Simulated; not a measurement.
**Property card for YN**

YN:
```yaml
crystal:
  lattice:
    - [0.00000, 2.44098, 2.44098]
    - [2.44098, 0.00000, 2.44098]
    - [2.44098, 2.44098, 0.00000]
  atoms:
    - { symbol: Y, position: [0.00000, 0.00000, 0.00000] }
    - { symbol: N, position: [0.50000, 0.50000, 0.50000] }
```

Space group Fm-3m (No. 225), rock salt; conventional cell a = b = c = 4.8820 Å, α = β = γ = 90.00°.

Method: DFT-HSE06 with PAW potentials. The cell and atoms are relaxed at this level. Other levels are named where they apply.

Cell and energy:

```json
{
  "volume_per_atom": "14.54 Å³",
  "density": "5.87 g/cm³"
}
```

Electronic structure:

```json
{
  "band_gap": "1.08 eV (indirect)",
  "valence_band_maximum": "at Γ",
  "conduction_band_minimum": "at X (3 equivalent valleys)",
  "smallest_direct_gap_on_the_standard_path": "1.54 eV",
  "Gap with spin–orbit coupling": "1.06 eV (at the special points and the edges found without it)"
}
```

Mechanics:

```json
{
  "Bulk modulus (Birch–Murnaghan fit)": "172 GPa",
  "Pressure derivative B′": "4.2"
}
```

Charges:

```json
{
 "bader_charges": "Y +1.99, N -1.99 e"
}
```

Measured values beside these (the calculation is for a static lattice, so differences also hold thermal and zero-point effects unless the basis says static lattice):

| quantity | measured | HSE06 | basis and source |
|---|---|---|---|
| a (Å) | 4.877 | 4.882 | temperature not stated; as given in G. Soto, M.G. Moreno-Armenta, A. Reyes-Serrato, Computational Materials Science (2007), arXiv:cond-mat/0703568 |

The cell was relaxed with HSE06 under the symmetry of its start. No spin polarisation was allowed. The hybrid was solved on a coarse mesh, the path and, where they were found, the r²SCAN edge points; its band edges are the extreme levels among these. Spin–orbit coupling is left out wherever it is not named.

Potentials: the later of the program's two PAW sets.
